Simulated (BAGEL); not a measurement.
**A workflow on doublet H2O+**

Aim: a series of 9 runs (UHF/ANO-RCC-MB, HF/ANO-RCC-VDZ, UHF/ANO-RCC-VDZ, HF/ANO-RCC-VDZP, UHF/ANO-RCC-VDZP, HF/ANO-RCC-VTZP, UHF/ANO-RCC-VTZP, HF/ANO-RCC-VQZP, and more) of H2O. 

The calculation is run with BAGEL 1.2.2.

3 further runs of the same task are left out: 3 set aside as unsound or not needed.

**Experimental background.**

The water molecule has been measured as vapour, isolated in solid neon, and enclosed singly in $\mathrm{C_{60}}$, where the cage alters its properties.

Infrared absorption of solid $\mathrm{H_2O@C_{60}}$ at 5 K puts the bending fundamental $\nu_2$ at $1569.2\ \mathrm{cm^{-1}}$ for ortho and $1571.0\ \mathrm{cm^{-1}}$ for para water, and the symmetric stretch $\nu_1$ at $3573.2$ and $3573.7\ \mathrm{cm^{-1}}$ respectively [2]. The antisymmetric stretch $\nu_3$, an average of two rovibrational lines, is $3659.6\ \mathrm{cm^{-1}}$ [2]. Combination bands lie at $5205.2$ ($\nu_2+\nu_3$), $6716.6$ ($2\nu_2+\nu_3$, 10 K) and $7065.8\ \mathrm{cm^{-1}}$ ($\nu_1+\nu_3$) [2]. The overtones $2\nu_2$, $3105.5\ \mathrm{cm^{-1}}$ at 10 K, and $2\nu_1$, $7027.0\ \mathrm{cm^{-1}}$, are estimates from para lines less their rotational energy [2]. Relative to free water, the cage lowers the bend and its overtone by 1.6% and the other frequencies by about 2.4% [2]. In solid neon at 6.5 K, a water band in the bending region appears at $1595.9\ \mathrm{cm^{-1}}$ [3]. Anharmonicity places the fundamentals of free water below its harmonic wavenumbers, by roughly $180\ \mathrm{cm^{-1}}$ for the stretches and $50\ \mathrm{cm^{-1}}$ for the bend, and the cage shift is additional.

The caged molecule also absorbs at $110\ \mathrm{cm^{-1}}$ through quantised motion of its centre of mass [2]. Fitted ground-state rotational constants, which absorb translation–rotation coupling, are $A=24.15\pm0.17$, $B=15.3\pm0.8$ and $C=8.48\pm0.07\ \mathrm{cm^{-1}}$ [2]. The dipole moment is $0.50\pm0.05$ D from infrared intensities, against $0.51\pm0.05$ D from earlier dielectric measurements [2]. Both are about a quarter of the free-molecule value, a reduction ascribed to the opposing dipole induced in the cage [2].

For $\mathrm{H_2{}^{17}O}$ vapour at 0.1–0.3 Pa, Lamb-dip spectroscopy gives $216698971.73\pm0.02$ MHz for the $1_{11}\leftarrow0_{00}$ line of the $(200)\leftarrow(000)$ overtone, with hyperfine structure removed [4]. This is a single rovibrational line, not the band origin. The $^{17}\mathrm{O}$ quadrupole coupling constants in the excited (200) state are $\chi_{aa}=-8.86\pm0.09$ and $\chi_{bb}=-1.86\pm0.14$ MHz, with $3\sigma$ uncertainties [4].

Electron impact gives an appearance energy of $12.6\pm0.5$ eV for $\mathrm{H_2O^+}$, measured on residual water from a copper carboxylate sample [5]. Emission from excited $\mathrm{H_2O^+}$ in high bending levels begins at $15.8\pm0.3$ eV, compared with an earlier $15.0\pm0.5$ eV [1]; these are not lowest ionisation energies.

Dissociation to $\mathrm{OH}(A\,^2\Sigma^+)$ has an emission threshold of $9.4\pm0.3$ eV, just above the thermochemical minimum, while an earlier measurement gave $9.0\pm0.3$ eV [1]. The two agree within their uncertainties. Balmer-$\alpha$ emission from the hydrogen fragment starts at $17.74\pm0.3$ eV, and emission from $\mathrm{OH^+}(A\,^3\Pi)$ at about $23.0\pm0.3$ eV [1]. The latter exceeds its thermochemical minimum by more than 1 eV, so it is better read as an onset of detectable emission than as a reaction energy.

Sources

[1] "Diagnostics of collisions between electrons and water molecules in near-ultraviolet and visible wavelengths" (2019, arXiv:1909.08878)
[2] "Infrared spectroscopy of endohedral water in C$_{60}$" (2021, arXiv:2102.06389)
[3] "Separate silicate and carbonaceous solids formed from mixed atomic and molecular species diffusing in neon ice" (2020, arXiv:2002.10728)
[4] "Hyperfine-Resolved Near-Infrared Spectra of H217O" (2021, doi:10.1021/acs.jpca.1c05681)
[5] "Electron interaction with copper(II) carboxylate compounds" (2018, doi:10.3762/bjnano.9.38)

This is context; the session makes no direct comparison.

### Step 1. The system as given

The species is H2O+ (3 atoms), meant as a doublet with charge +1. As SMILES of the parent species, `O`. Geometry: relaxed at PBE0-D4/def2-TZVP. That shape belongs to the parent species and isn't relaxed for this state.

Bond lengths: O1–H2 0.960 Å, O1–H3 0.960 Å. Angles: H2–O1–H3 105.1°.

### Step 2. The energy at UHF/ANO-RCC-MB (DKH2, density fitting with tzvpp-jkfit, property ionisation energy) (run 1)

The input, input.json:

```json
{ "bagel" : [

{
  "title" : "molecule",
  "basis" : "ano-rcc-mb.json",
  "df_basis" : "tzvpp-jkfit",
  "angstrom" : true,
  "dkh" : true,
  "geometry" : [
    { "atom" : "O", "xyz" : [      -0.302700,       0.200200,      -0.140600 ] },
    { "atom" : "H", "xyz" : [       0.466500,       0.548400,       0.315300 ] },
    { "atom" : "H", "xyz" : [      -0.163800,      -0.748600,      -0.174700 ] }
  ]
},

{ "title" : "uhf", "charge" : 1, "nopen" : 1 },

{ "title" : "print", "file" : "orbitals.molden", "orbitals" : true }

]}
```

The basis set ANO-RCC-MB is read from a file made from the Basis Set Exchange's data (not shown).

Launch:

```sh
$ BAGEL_NUM_THREADS=1 BAGEL input.json > input.out
```

The log of the run:

```text
* using 1 threads per process

  ===============================================================
  ===============================================================

  *** Geometry ***

  { "atom" : "O", "xyz" : [     -0.572020,      0.378323,     -0.265695 ] },
  { "atom" : "H", "xyz" : [      0.881557,      1.036326,      0.595831 ] },
  { "atom" : "H", "xyz" : [     -0.309537,     -1.414649,     -0.330135 ] },

  Number of auxiliary basis functions:      113

  Since a DF basis is specified, we compute 2- and 3-index integrals:
    o Being stored without compression. Storage requirement is 0.000 GB

  Number of basis functions:        7
  Number of electrons      :       10

    * METHOD: MOLECULE                             0.02

  *** Open-shell HF ***

  === Nuclear Repulsion ===
     9.1713007545

      * DIIS with orbital gradients will be used.

  === UHF iteration (ano-rcc-mb.json) ===
      0        -75.51570087          0.07196962           0.00
      1        -75.53060021          0.00735697           0.00
      2        -75.53113323          0.00235267           0.00
      3        -75.53125182          0.00035483           0.00
      4        -75.53127165          0.00010605           0.00
      5        -75.53127895          0.00000418           0.00
      6        -75.53127981          0.00000221           0.00
      7        -75.53128015          0.00000009           0.00
      8        -75.53128015          0.00000002           0.00
      9        -75.53128015          0.00000001           0.00
    * SCF iteration converged.

    * S^2 (UHF) is 0.7535

    * Permanent dipole moment:
           (   -0.911407,     0.602782,    -0.423337) a.u.

    * METHOD: UHF                                  0.03

    * METHOD: PRINT                                0.00

  ===============================================================
```

It took 0.22 s on 1 thread of INTEL XEON PLATINUM 8581C at 2.10GHz (Emerald Rapids), shared host.

### Step 3. Singlet neutral H2O: a single-point energy at HF/ANO-RCC-VDZ (DKH2, density fitting with tzvpp-jkfit, property ionisation energy) (run 2)

The input, job.json:

```json
{ "bagel" : [

{
  "title" : "molecule",
  "basis" : "ano-rcc-vdz.json",
  "df_basis" : "tzvpp-jkfit",
  "angstrom" : true,
  "dkh" : true,
  "geometry" : [
    { "atom" : "O", "xyz" : [      -0.302700,       0.200200,      -0.140600 ] },
    { "atom" : "H", "xyz" : [       0.466500,       0.548400,       0.315300 ] },
    { "atom" : "H", "xyz" : [      -0.163800,      -0.748600,      -0.174700 ] }
  ]
},

{ "title" : "hf" },

{ "title" : "print", "file" : "orbitals.molden", "orbitals" : true }

]}
```

The basis set ANO-RCC-VDZ is read from a file made from the Basis Set Exchange's data (not shown).

Launch:

```sh
$ BAGEL_NUM_THREADS=1 BAGEL job.json > job.out
```

The log of the run:

```text
* using 1 threads per process

  ===============================================================
  ===============================================================

  *** Geometry ***

  { "atom" : "O", "xyz" : [     -0.572020,      0.378323,     -0.265695 ] },
  { "atom" : "H", "xyz" : [      0.881557,      1.036326,      0.595831 ] },
  { "atom" : "H", "xyz" : [     -0.309537,     -1.414649,     -0.330135 ] },

  Number of auxiliary basis functions:      113

  Since a DF basis is specified, we compute 2- and 3-index integrals:
    o Being stored without compression. Storage requirement is 0.000 GB

  Number of basis functions:       13
  Number of electrons      :       10

    * METHOD: MOLECULE                             0.01

  *** RHF ***

  === Nuclear Repulsion ===
     9.1713007545

      * DIIS with orbital gradients will be used.

  === RHF iteration (ano-rcc-vdz.json) ===
      0        -75.86716400          0.11431042           0.00
      1        -75.97147252          0.08225828           0.00
      2        -76.05876613          0.00299507           0.00
      3        -76.05913107          0.00074899           0.00
      4        -76.05914797          0.00011929           0.00
      5        -76.05914836          0.00001244           0.00
      6        -76.05914836          0.00000165           0.00
      7        -76.05914836          0.00000038           0.00
      8        -76.05914836          0.00000010           0.00
      9        -76.05914836          0.00000002           0.00
     10        -76.05914836          0.00000000           0.00
    * SCF iteration converged.

    * Permanent dipole moment:
           (   -0.805800,     0.532957,    -0.374281) a.u.

    * METHOD: HF                                   0.03

    * METHOD: PRINT                                0.00

  ===============================================================
```

Wall time 0.18 s (1 thread of INTEL XEON PLATINUM 8581C at 2.10GHz (Emerald Rapids), shared host).

Runs 3 to 4 aren't shown in full; the table further down has their settings and results.

### Step 4. The energy at UHF/ANO-RCC-VDZP (DKH2, density fitting with tzvpp-jkfit, property ionisation energy) (run 5)

The input, calc.json:

```json
{ "bagel" : [

{
  "title" : "molecule",
  "basis" : "ano-rcc-vdzp.json",
  "df_basis" : "tzvpp-jkfit",
  "angstrom" : true,
  "dkh" : true,
  "geometry" : [
    { "atom" : "O", "xyz" : [      -0.302700,       0.200200,      -0.140600 ] },
    { "atom" : "H", "xyz" : [       0.466500,       0.548400,       0.315300 ] },
    { "atom" : "H", "xyz" : [      -0.163800,      -0.748600,      -0.174700 ] }
  ]
},

{ "title" : "uhf", "charge" : 1, "nopen" : 1 },

{ "title" : "print", "file" : "orbitals.molden", "orbitals" : true }

]}
```

The basis set ANO-RCC-VDZP is read from a file made from the Basis Set Exchange's data (not shown).

Launch:

```sh
$ BAGEL_NUM_THREADS=1 BAGEL calc.json > calc.out
```

The log of the run:

```text
* using 1 threads per process

  ===============================================================
  ===============================================================

  *** Geometry ***

  { "atom" : "O", "xyz" : [     -0.572020,      0.378323,     -0.265695 ] },
  { "atom" : "H", "xyz" : [      0.881557,      1.036326,      0.595831 ] },
  { "atom" : "H", "xyz" : [     -0.309537,     -1.414649,     -0.330135 ] },

  Number of auxiliary basis functions:      113

  Since a DF basis is specified, we compute 2- and 3-index integrals:
    o Being stored without compression. Storage requirement is 0.001 GB

  Number of basis functions:       24
  Number of electrons      :       10

    * METHOD: MOLECULE                             0.02

  *** Open-shell HF ***

  === Nuclear Repulsion ===
     9.1713007545

      * DIIS with orbital gradients will be used.

  === UHF iteration (ano-rcc-vdzp.json) ===
      0        -75.66176987          0.05330975           0.00
      1        -75.69648011          0.01574283           0.00
      2        -75.69978615          0.00647358           0.00
      3        -75.70030163          0.00148319           0.00
      4        -75.70044611          0.00026121           0.00
      5        -75.70046705          0.00003794           0.00
      6        -75.70047133          0.00001224           0.00
      7        -75.70047259          0.00000509           0.00
      8        -75.70047292          0.00000074           0.00
      9        -75.70047292          0.00000017           0.00
     10        -75.70047292          0.00000005           0.00
     11        -75.70047292          0.00000001           0.00
    * SCF iteration converged.

    * S^2 (UHF) is 0.7569

    * Permanent dipole moment:
           (   -0.651420,     0.430824,    -0.302577) a.u.

    * METHOD: UHF                                  0.05

    * METHOD: PRINT                                0.00

  ===============================================================
```

It took 0.24 s on 1 thread of INTEL XEON PLATINUM 8581C at 2.10GHz (Emerald Rapids), shared host.

Runs 6 to 8 aren't shown in full; the table further down has their settings and results.

### Step 5. The energy at UHF/ANO-RCC-VQZP (DKH2, density fitting with qzvpp-jkfit, property ionisation energy) (run 9)

The input, input.json:

```json
{ "bagel" : [

{
  "title" : "molecule",
  "basis" : "ano-rcc-vqzp.json",
  "df_basis" : "qzvpp-jkfit",
  "angstrom" : true,
  "dkh" : true,
  "geometry" : [
    { "atom" : "O", "xyz" : [   -0.302700,    0.200200,   -0.140600 ] },
    { "atom" : "H", "xyz" : [    0.466500,    0.548400,    0.315300 ] },
    { "atom" : "H", "xyz" : [   -0.163800,   -0.748600,   -0.174700 ] }
  ]
},
{
  "title" : "uhf",
  "charge" : 1,
  "nopen" : 1
},
{
  "title" : "print",
  "file" : "orbitals.molden",
  "orbitals" : true
}

]}
```

The basis set ANO-RCC-VQZP is read from a file made from the Basis Set Exchange's data (not shown).

Launch:

```sh
$ BAGEL_NUM_THREADS=1 BAGEL input.json > input.out
```

The log of the run:

```text
* using 1 threads per process

  ===============================================================
  ===============================================================

  *** Geometry ***

  { "atom" : "O", "xyz" : [     -0.572020,      0.378323,     -0.265695 ] },
  { "atom" : "H", "xyz" : [      0.881557,      1.036326,      0.595831 ] },
  { "atom" : "H", "xyz" : [     -0.309537,     -1.414649,     -0.330135 ] },

  Number of auxiliary basis functions:      113

  Since a DF basis is specified, we compute 2- and 3-index integrals:
    o Being stored without compression. Storage requirement is 0.012 GB

  Number of basis functions:      115
  Number of electrons      :       10

    * METHOD: MOLECULE                             0.05

  *** Open-shell HF ***

  === Nuclear Repulsion ===
     9.1713007545

      * DIIS with orbital gradients will be used.

  === UHF iteration (ano-rcc-vqzp.json) ===
      0        -75.67395534          0.01823860           0.01
      1        -75.71272243          0.00491269           0.01
      2        -75.71520771          0.00138016           0.01
      3        -75.71558254          0.00049488           0.01
      4        -75.71569156          0.00009226           0.01
      5        -75.71571652          0.00002056           0.01
      6        -75.71572225          0.00000500           0.01
      7        -75.71572369          0.00000225           0.01
      8        -75.71572416          0.00000059           0.01
      9        -75.71572419          0.00000008           0.02
     10        -75.71572419          0.00000002           0.02
     11        -75.71572419          0.00000001           0.02
     12        -75.71572419          0.00000000           0.02
    * SCF iteration converged.

    * S^2 (UHF) is 0.7571

    * Permanent dipole moment:
           (   -0.674626,     0.446176,    -0.313356) a.u.

    * METHOD: UHF                                  0.31

    * METHOD: PRINT                                0.02

  ===============================================================
```

It took 0.52 s on 1 thread of INTEL XEON PLATINUM 8581C at 2.10GHz (Emerald Rapids), shared host.

### Step 6. The series

```
run                                                                                  level  integral approximation  partner  energy (Eh)   ⟨S²⟩  wall time
  1    UHF/ANO-RCC-MB (DKH2, density fitting with tzvpp-jkfit, property ionisation energy)             tzvpp-jkfit   cation   -75.531280  0.753     0.22 s
  2    HF/ANO-RCC-VDZ (DKH2, density fitting with tzvpp-jkfit, property ionisation energy)             tzvpp-jkfit     base   -76.059148      –     0.18 s
  3   UHF/ANO-RCC-VDZ (DKH2, density fitting with tzvpp-jkfit, property ionisation energy)             tzvpp-jkfit   cation   -75.642091  0.756      0.2 s
  4   HF/ANO-RCC-VDZP (DKH2, density fitting with tzvpp-jkfit, property ionisation energy)             tzvpp-jkfit     base   -76.107965      –     0.22 s
  5  UHF/ANO-RCC-VDZP (DKH2, density fitting with tzvpp-jkfit, property ionisation energy)             tzvpp-jkfit   cation   -75.700473  0.757     0.24 s
  6   HF/ANO-RCC-VTZP (DKH2, density fitting with tzvpp-jkfit, property ionisation energy)             tzvpp-jkfit     base   -76.117809      –      0.3 s
  7  UHF/ANO-RCC-VTZP (DKH2, density fitting with tzvpp-jkfit, property ionisation energy)             tzvpp-jkfit   cation   -75.715164  0.757     0.32 s
  8   HF/ANO-RCC-VQZP (DKH2, density fitting with qzvpp-jkfit, property ionisation energy)             qzvpp-jkfit     base   -76.118620      –     0.44 s
  9  UHF/ANO-RCC-VQZP (DKH2, density fitting with qzvpp-jkfit, property ionisation energy)             qzvpp-jkfit   cation   -75.715724  0.757     0.52 s
```

### Step 7. Results

| quantity | value |
| --- | --- |
| run 9, UHF/ANO-RCC-VQZP: total energy | -75.71572 Eh |
| run 9, UHF/ANO-RCC-VQZP: ⟨S²⟩ | 0.757 |
| vertical ionisation energy (to the doublet cation), HF/ANO-RCC-VDZ | 11.349 eV |
| vertical ionisation energy (to the doublet cation), HF/ANO-RCC-VDZP | 11.088 eV |
| vertical ionisation energy (to the doublet cation), HF/ANO-RCC-VTZP | 10.957 eV |
| vertical ionisation energy (to the doublet cation), HF/ANO-RCC-VQZP | 10.963 eV |

In words: At HF/ANO-RCC-VDZ: the vertical ionisation energy comes to 11.35 eV (1095 kJ/mol). The negative HOMO energy of the first species, 14.21 eV, lies 2.86 eV above that difference. At HF/ANO-RCC-VDZP: the vertical ionisation energy comes to 11.09 eV (256 kcal/mol). The negative HOMO energy of the first species, 13.95 eV, lies 2.86 eV above that difference. At HF/ANO-RCC-VTZP: the vertical ionisation energy comes to 10.96 eV (253 kcal/mol). The negative HOMO energy of the first species, 13.87 eV, lies 2.91 eV above that difference. In run 1 the basis is minimal, so the values are rough. All runs together took 2.6 s, the longest 0.52 s.
